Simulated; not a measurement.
# PHF₂ (singlet): inputs that go wrong at a displaced geometry (v2)

2 inputs are run for PHF₂ (singlet) as typed; the log has to tell whether the result can be used and what must change.

Method: the settings change from run to run; program: unnamed code, Gaussian basis.

18 further runs of the same task are left out: 6 for a known fault of the program, 3 that didn't finish, 9 set aside as unsound or not needed.

**1. What is computed**

The geometry is a PBE0/def2-TZVP stationary point (not a proven minimum) with its atoms shifted at random (size 0.100 Å).

4 atoms, charge 0, spin multiplicity 1.

Atoms are counted from 1 here; the program's logs count them from 0.

Bond lengths: F1–P2 1.596 Å, P2–F3 1.582 Å, P2–H4 1.612 Å. Angles: F1–P2–F3 99.0°, F1–P2–H4 90.3°, F3–P2–H4 93.6°.

**2. Input 1**

Contents of in.yaml:

```yaml
crystal:
  periodic: [false, false, false]
  atoms:
    - {symbol: F, position_ang: [-0.116659, -0.234256, 0.005224]}
    - {symbol: P, position_ang: [-0.166659, -0.534256, 0.005224]}
    - {symbol: F, position_ang: [0.055462, 0.450829, -1.211922]}
    - {symbol: H, position_ang: [1.367140, -1.030873, 0.015258]}
basis:
  gaussian: {orbitals: cc-pVDZ, fitting: {mean_field: def2-universal-jkfit}}
magnetization: {spin_polarized: false}
correlation: {method: mp2, electrons: all}
scf: {lower_state_search: light}
output: {forces: true}
```

On the command line:

```bash
> dft run in.yaml --threads 1 --pin off --events-out ev --progress --plain --max-ram 2393MiB
```

Output:

```text
Functional definition: HF
  name "HF"
  cite "Fock, Z. Phys. 61, 126 (1930) doi:10.1007/BF01340294"
  parent pbe
  exchange = exact_x
  correlation = 0
300 factors; integrals over basis functions are off by at most 4.5e-1 eV
mean field evaluation 1: about -13296.7995 eV, gradient 5.5e1 eV
mean field evaluation 2: about -13299.4970 eV, gradient 1.5e1 eV
mean field evaluation 4: about -13299.8394 eV, gradient 7.4e-1 eV
mean field -13299.84302841 eV, -488.7602163366 hartree, gradient 1.7e-6 eV, S^2 0.000000; 0 other end points of the search recorded, 0 dependent functions left out
reference -13299.84302841 eV, -488.7602163366 hartree; 17, 17 occupied and 34, 34 virtual orbitals, 300 factors
second order -11.40779086 eV of doubles, -0.00000000 eV of singles
the calculation of the forces begins
mean field evaluation 8: about -13299.8430 eV, gradient 1.7e-6 eV
Total energy: -13311.25081927 eV, -489.1794449184 hartree
Atom 0 at    -0.116659    -0.234256     0.005224 Å, force  1755.186963 10561.655483    -6.693816 eV/Å
Atom 1 at    -0.166659    -0.534256     0.005224 Å, force -1753.016997 -10578.800174    24.888795 eV/Å
Atom 2 at     0.055462     0.450829    -1.211922 Å, force     3.605923    16.317000   -18.141070 eV/Å
Atom 3 at     1.367140    -1.030873     0.015258 Å, force    -5.775889     0.827690    -0.053909 eV/Å
Dipole moment:     0.285116     0.065688     0.448650 e Å
```

Run time: 0.3 s. Hardware: 1 thread of Arm Neoverse V2, shared host.

Diagnosis: The run converged, which proves nothing about the input. One atom lies on top of another. The shortest distance is 0.30 Å, against 1.58 Å in the geometry of step 1. Its energy belongs to another geometry. To mend it, restore its position.

**3. Input 2**

Contents of in.yaml:

```yaml
crystal:
  periodic: [false, false, false]
  atoms:
    - {symbol: F, position_ang: [0.143715, 0.474879, 1.202596]}
    - {symbol: P, position_ang: [-0.166659, -0.534256, 0.005224]}
    - {symbol: F, position_ang: [0.055462, 0.450829, -1.211922]}
    - {symbol: H, position_ang: [1.367140, -1.030873, 0.015258]}
basis:
  gaussian: {orbitals: def2-SVP}
correlation: {active_space: {ras: {orbitals: [10, 0, 34], electrons: 21, max_holes: 2, max_particles: 2}, fixed_orbitals: true}}
```

The command is unchanged.

Output:

```text
Functional definition: HF
  name "HF"
  cite "Fock, Z. Phys. 61, 126 (1930) doi:10.1007/BF01340294"
  parent pbe
  exchange = exact_x
  correlation = 0
469 factors; integrals over basis functions are off by at most 1.3e-3 eV
mean field evaluation 1: about -14690.8300 eV, gradient 3.1e1 eV
mean field evaluation 2: about -14690.8592 eV, gradient 3.1e1 eV
mean field evaluation 4: about -14692.6149 eV, gradient 2.0e0 eV
mean field evaluation 8: about -14692.6323 eV, gradient 1.2e-1 eV
mean field -14692.63238746 eV, -539.9442812153 hartree, gradient 1.1e-6 eV, S^2 0.000000; 0 other end points of the search recorded, 0 dependent functions left out
reference -14692.63238746 eV, -539.9442812153 hartree; 17, 17 occupied and 34, 34 virtual orbitals, 469 factors
Error: 21 electrons in 44 orbitals form no window around the highest filled level of the reference
```

Wall time 0.18 s (1 thread of Arm Neoverse V2, shared host).

What is wrong: The run stopped with an error. The electron count of the restricted space is wrong. Cure: count the correlated electrons again.

**4. How the runs ended**

```csv
input,level,ended,cause,time
1,MP2 on RHF/cc-pVDZ,converged,one atom lies on top of another,0.3 s
2,CISD/def2-SVP,stopped by an error,the electron count of the restricted space is wrong,0.18 s
```

1 converged, 1 stopped by an error. The input that converges on a wrong geometry or spin is the dangerous one: no error points at it, so geometry and ⟨S²⟩ have to be checked.
